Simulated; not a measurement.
With PBEsol in a plane-wave PAW code, Os in the hcp (Mg type) structure (P6_3/mmc) relaxes to a = 2.729 Å, c = 4.310 Å. Os has 12 nearest neighbours from 2.67 Å (anticuboctahedral).

Electronic character: metallic (no gap). Gap from PBEsol with spin–orbit coupling: none (metallic).

An equation-of-state fit gives a bulk modulus of 431 GPa. The relaxed-ion elastic constants in GPa are C11 = 792, C12 = 241, C13 = 235, C33 = 888, C44 = 276. The elastic constants imply a Debye temperature near 484 K. The highest mode at Γ lies at 221 cm⁻¹.

Measured, for comparison: V (Å³/atom) 13.85 [static lattice; 0 K; as given in K. Lejaeghere, V. Van Speybroeck, G. Van Oost et al., Critical reviews in solid state and materials sciences (2013), arXiv:1204.2733] against 13.89; B₀ (GPa) 425 [static lattice; 0 K; as given in Vázquez-Parga, Fernández-Martínez, Viñes, J. Chem. Theory Comput. (2023), doi:10.1021/acs.jctc.3c00612] against 431; C11 (GPa) 763 [0 K or low temperature; 0 K; as given in Zhong-Li Liu, Ya-Dong Wei, Xiao-Dong Xu et al., Computational Materials Science (2023), arXiv:2002.00005] against 792. The calculation is for a static lattice.

Symmetry was held in the PBEsol relaxation. The run is not spin-polarised. As this level gives no gap, shear constants depend on the k-mesh and smearing (Fermi–Dirac, 0.1 eV here). As this level gives no gap, phonon frequencies hold no LO–TO term and depend on the k-mesh and smearing (Fermi–Dirac, 0.1 eV here). Axis ratios of metals converge slowly with the k-mesh, so a and c are less sure than the volume. Scalar-relativistic: spin–orbit coupling is off unless named, which matters more the heavier the elements.

Potentials: the earlier of the program's two PAW sets. The files were generated under PBE; for other functionals the program regenerates the frozen cores, and for LDA and PBEsol the local potential too.
